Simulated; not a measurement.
CdO:
Space group Fm-3m (No. 225); a = 4.690 Å, b = 4.690 Å, c = 4.690 Å, α = 90.00°, β = 90.00°, γ = 90.00°

```tsv
atom	site	symmetry	x	y	z
Cd	4a	m-3m	0.0000	0.0000	0.0000
O	4b	m-3m	0.5000	0.5000	0.5000
```
(The calculation used a cell of 2 atoms; values per cell refer to that cell.)

Relaxed with PBEsol.

Q: Decompose the optical modes at the zone centre into irreducible representations, and say which are infrared and Raman allowed.

A: Point group m-3m: Γ_opt = T1u. Infrared: T1u. Raman: none.

Q: Assign frequencies (DFPT, PBEsol in a plane-wave PAW code).

A: T1u 253 cm⁻¹.

The cell was relaxed with PBEsol under the symmetry of its start; of distortions, only those at the zone centre were tested. The measured gap is 0.84 eV (lower of two indirect gaps; 0 K or low temperature; 100 K; as given in E. Menéndez-Proupin, G. Gutiérrez, E. Palmero et al., Physical Review B (2004), arXiv:cond-mat/0405700), which this level misses. As this level gives no gap, phonon frequencies hold no LO–TO term and depend on the k-mesh and smearing (Fermi–Dirac, 0.1 eV here).

Potentials: the later of the program's two PAW sets.
